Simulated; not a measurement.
# PH₃+ (doublet): one geometry, many settings at scale of all distances = 1.523, part 2 of 2

Gaussian basis; the settings change from run to run.

## 7. BCCD(T) on UHF/6-31G

in.yaml reads:

```yaml
crystal:
  periodic: [false, false, false]
  atoms:
    - {symbol: P, position_ang: [0.000121, -0.000068, -0.050169]}
    - {symbol: H, position_ang: [2.062221, 0.022093, 0.518848]}
    - {symbol: H, position_ang: [-1.051493, 1.777014, 0.508953]}
    - {symbol: H, position_ang: [-1.014448, -1.797013, 0.513894]}
basis:
  gaussian: {orbitals: 6-31G}
total_charge: 1
magnetization: {spin_polarized: true, initial_magnetization: 1}
correlation: {method: bccd_t, electrons: all}
scf: {lower_state_search: off}
```

On the command line:

```bash
dft run in.yaml --threads 1 --pin off --events-out ev --progress --plain --max-ram 2393MiB
```

Standard output, cut to the lines that bear on the results:

```text
Functional definition: HF
  name "HF"
  cite "Fock, Z. Phys. 61, 126 (1930) doi:10.1007/BF01340294"
  parent pbe
[...]
236 factors; integrals over basis functions are off by at most 2.0e-4 eV
[...]
mean field -9302.33772075 eV, -341.8546058865 hartree, gradient 1.4e-6 eV, S^2 1.751717; 0 other end points of the search recorded, 0 dependent functions left out
reference -9302.33772075 eV, -341.8546058865 hartree; 9, 8 occupied and 10, 11 virtual orbitals, 236 factors
second order -0.99323437 eV of doubles, -0.00000000 eV of singles
cycle   1  -1.36539054 eV  change   -3.7e-1 eV  update   8.8e-2
[...]
cycle  20  -2.92617047 eV  change   -2.0e-5 eV  update   6.7e-6
perturbative correction -0.14669714 eV, -0.0053910205 hartree
Total energy: -9305.41058836 eV, -341.9675316884 hartree
Checks for a lower state left out: stability, starts, cluster_reference, orbital_swaps, neighbouring_geometries, increment
```

Run time: 0.67 s. Hardware: 1 thread of Arm Neoverse V1, shared host.

From the report: ⟨S²⟩ of the determinant 1.752 (pure doublet: 0.75); correlation -3.0729 eV; largest double amplitude 0.14. The determinant is far from a pure spin state, so its energy mixes those of several spin states (harmless only where they are near-degenerate, as at dissociation).

## 8. CASCI(1,6)/6-31G

in.yaml: that of step 7 with these lines changed.

```diff
@@ -10,4 +10,4 @@
 total_charge: 1
-magnetization: {spin_polarized: true, initial_magnetization: 1}
-correlation: {method: bccd_t, electrons: all}
-scf: {lower_state_search: off}
+magnetization: {spin_polarized: false, initial_magnetization: 1}
+correlation: {active_space: {window: {electrons: 1, orbitals: 6}, fixed_orbitals: true, states: [{multiplicity: 2, weights: [0.5, 0.5, 0.5, 1]}], root: 3}}
+accuracy: high
```

Launched as before.

Standard output:

```text
Functional definition: HF
  name "HF"
  cite "Fock, Z. Phys. 61, 126 (1930) doi:10.1007/BF01340294"
  parent pbe
  exchange = exact_x
  correlation = 0
396 factors; integrals over basis functions are off by at most 3.5e-9 eV
mean field evaluation 1: about -9300.9654 eV, gradient 9.3e0 eV
mean field evaluation 2: about -9300.9647 eV, gradient 9.3e0 eV
mean field evaluation 4: about -9301.5152 eV, gradient 7.7e-1 eV
mean field evaluation 8: about -9301.5274 eV, gradient 1.4e-4 eV
mean field -9301.52743859 eV, -341.8248285665 hartree, gradient 2.3e-8 eV, S^2 0.750000; 0 other end points of the search recorded, 0 dependent functions left out
reference -9301.52743859 eV, -341.8248285665 hartree; 9, 8 occupied and 10, 11 virtual orbitals, 396 factors
state -9301.52743859 eV, -341.8248285665 hartree
state -9297.91173416 eV, -341.6919538793 hartree
state -9296.46060170 eV, -341.6386257453 hartree
state -9296.46060109 eV, -341.6386257227 hartree
Total energy: -9296.46060109 eV, -341.6386257227 hartree
```

Wall time 0.15 s (1 thread of Arm Neoverse V1, shared host).

From the report: 5 determinants; active occupations (of the averaged states) 0.40, 0.20, 0.20, 0.20, 0.00, 0.00.

## 9. MRCISD+Q(relaxed)(1,2)/6-31G

in.yaml: that of step 8 with these lines changed.

```diff
@@ -11,3 +11,2 @@
 magnetization: {spin_polarized: false, initial_magnetization: 1}
-correlation: {active_space: {window: {electrons: 1, orbitals: 6}, fixed_orbitals: true, states: [{multiplicity: 2, weights: [0.5, 0.5, 0.5, 1]}], root: 3}}
-accuracy: high
+correlation: {method: fic_mrcisd_q_relaxed, electrons: outside_noble_gas, active_space: {window: {electrons: 1, orbitals: 2}}}
```

Launched as before.

Standard output, cut to the lines that bear on the results:

```text
Functional definition: HF
  name "HF"
  cite "Fock, Z. Phys. 61, 126 (1930) doi:10.1007/BF01340294"
  parent pbe
[...]
236 factors; integrals over basis functions are off by at most 2.0e-4 eV
[...]
mean field -9301.52737709 eV, -341.8248263063 hartree, gradient 2.1e-6 eV, S^2 0.750000; 0 other end points of the search recorded, 0 dependent functions left out
reference -9301.52737709 eV, -341.8248263063 hartree; 9, 8 occupied and 10, 11 virtual orbitals, 236 factors
state -9301.52737709 eV, -341.8248263063 hartree
contracted CI cycle   1: correlation 0.00000000 eV, 0.0000000000 hartree, residual 9.18e0 eV
contracted CI cycle   2: correlation -2.93005624 eV, -0.1076775806 hartree, residual 2.94e0 eV
contracted CI cycle   3: correlation -3.26415504 eV, -0.1199554853 hartree, residual 1.09e0 eV
contracted CI cycle   4: correlation -3.30602140 eV, -0.1214940456 hartree, residual 3.83e-1 eV
contracted CI cycle   5: correlation -3.31247953 eV, -0.1217313776 hartree, residual 1.84e-1 eV
contracted CI cycle   6: correlation -3.31404646 eV, -0.1217889612 hartree, residual 1.06e-1 eV
contracted CI cycle   7: correlation -3.31439200 eV, -0.1218016596 hartree, residual 4.09e-2 eV
contracted CI cycle   8: correlation -3.31444645 eV, -0.1218036605 hartree, residual 1.42e-2 eV
contracted CI cycle   9: correlation -3.31445297 eV, -0.1218039002 hartree, residual 4.74e-3 eV
contracted CI cycle  10: correlation -3.31445373 eV, -0.1218039281 hartree, residual 1.86e-3 eV
contracted CI cycle  11: correlation -3.31445386 eV, -0.1218039327 hartree, residual 7.78e-4 eV
state -9301.52737709 eV, -341.8248263063 hartree; corrected -9305.47328774 eV, -341.9698358482 hartree
WARN: 1 active orbitals are nearly empty or full. The corrections depend on them more than the energy does, and are more stable in an active space without them
Total energy: -9305.47328774 eV, -341.9698358482 hartree
```

Wall time 0.3 s (1 thread of Arm Neoverse V1, shared host).

From the report: 2 determinants; active occupations 1.00, 0.00. The report marks this result as in doubt.

## 10. MRCISD+Q(relaxed)(1,6)/6-31G

in.yaml: that of step 9 with these lines changed.

```diff
@@ -11,2 +11,2 @@
 magnetization: {spin_polarized: false, initial_magnetization: 1}
-correlation: {method: fic_mrcisd_q_relaxed, electrons: outside_noble_gas, active_space: {window: {electrons: 1, orbitals: 2}}}
+correlation: {method: fic_mrcisd_q_relaxed, electrons: outside_noble_gas, active_space: {window: {electrons: 1, orbitals: 6}}}
```

Same command.

Standard output, cut to the lines that bear on the results:

```text
Functional definition: HF
  name "HF"
  cite "Fock, Z. Phys. 61, 126 (1930) doi:10.1007/BF01340294"
  parent pbe
[...]
236 factors; integrals over basis functions are off by at most 2.0e-4 eV
[...]
mean field -9301.52737709 eV, -341.8248263063 hartree, gradient 2.1e-6 eV, S^2 0.750000; 0 other end points of the search recorded, 0 dependent functions left out
reference -9301.52737709 eV, -341.8248263063 hartree; 9, 8 occupied and 10, 11 virtual orbitals, 236 factors
state -9301.52737709 eV, -341.8248263063 hartree
contracted CI cycle   1: correlation 0.00000000 eV, 0.0000000000 hartree, residual 9.18e0 eV
contracted CI cycle   2: correlation -2.73790386 eV, -0.1006161111 hartree, residual 3.52e0 eV
contracted CI cycle   3: correlation -3.23456813 eV, -0.1188681863 hartree, residual 1.39e0 eV
contracted CI cycle   4: correlation -3.30158879 eV, -0.1213311501 hartree, residual 5.38e-1 eV
contracted CI cycle   5: correlation -3.31174883 eV, -0.1217045246 hartree, residual 1.82e-1 eV
contracted CI cycle   6: correlation -3.31376515 eV, -0.1217786230 hartree, residual 1.14e-1 eV
contracted CI cycle   7: correlation -3.31435384 eV, -0.1218002571 hartree, residual 4.51e-2 eV
contracted CI cycle   8: correlation -3.31443652 eV, -0.1218032957 hartree, residual 1.93e-2 eV
contracted CI cycle   9: correlation -3.31445028 eV, -0.1218038013 hartree, residual 9.56e-3 eV
contracted CI cycle  10: correlation -3.31445322 eV, -0.1218039093 hartree, residual 3.92e-3 eV
contracted CI cycle  11: correlation -3.31445377 eV, -0.1218039295 hartree, residual 1.70e-3 eV
contracted CI cycle  12: correlation -3.31445387 eV, -0.1218039331 hartree, residual 6.78e-4 eV
contracted CI cycle  13: correlation -3.31445388 eV, -0.1218039336 hartree, residual 2.05e-4 eV
state -9301.52737709 eV, -341.8248263063 hartree; corrected -9305.47257184 eV, -341.9698095392 hartree
WARN: 5 active orbitals are nearly empty or full. The corrections depend on them more than the energy does, and are more stable in an active space without them
Total energy: -9305.47257184 eV, -341.9698095392 hartree
```

It took 0.9 s on 1 thread of Arm Neoverse V1, shared host.

From the report: 5 determinants; active occupations 1.00, 0.00, 0.00, 0.00, 0.00, 0.00. The report marks this result as in doubt.

## 11. All runs side by side

Where basis and cores are those of an earlier FCI/6-31G run (-9305.4064 eV), and the state is the same kind, the miss against it is given. † marks a result that the program doubts.

```
                                                level         correlated  functions  energy (eV)  from FCI (meV)    time
NEVPT4(SD)(3,5)/STO-3G (excited root 1 of an average)            valence         12   -9199.8595                  0.24 s
                                            HF/6-31G*                            25   -9301.8622                  0.15 s
                    BCCD/def2-SVPD (on PBE0 orbitals)  outside noble gas         48   -9304.9158                   4.7 s
                    MRCISD+Q(relaxed)(5,7)/def2-mTZVP  outside noble gas         31   -9307.6674                   3.9 s
                            BCCD(T) on UHF/def2-SVP †  outside noble gas         33   -9304.8441                   3.3 s
                                 BCCD(T) on UHF/6-31G                all         19   -9305.4106                  0.67 s
      CASCI(1,6)/6-31G (excited root 3 of an average)                            19   -9296.4606                  0.15 s
                       MRCISD+Q(relaxed)(1,2)/6-31G †  outside noble gas         19   -9305.4733           -66.8   0.3 s
                       MRCISD+Q(relaxed)(1,6)/6-31G †  outside noble gas         19   -9305.4726           -66.1   0.9 s
```

## 12. Outcome

The summary covers parts 1 to 2.

| quantity | value |
| --- | --- |
| runs | 9 |
| quickest | HF/6-31G*, 0.15 s |
| slowest | BCCD/def2-SVPD (on PBE0 orbitals), 4.7 s |

In words: Total energies in different bases, with other cores or another treatment of relativity can't be set against each other. BCCD/def2-SVPD (on PBE0 orbitals) took 32 times as long as HF/6-31G*; the jobs differ in more than the method. Among the correlated runs with a miss given, it spans -67 to -66 meV.
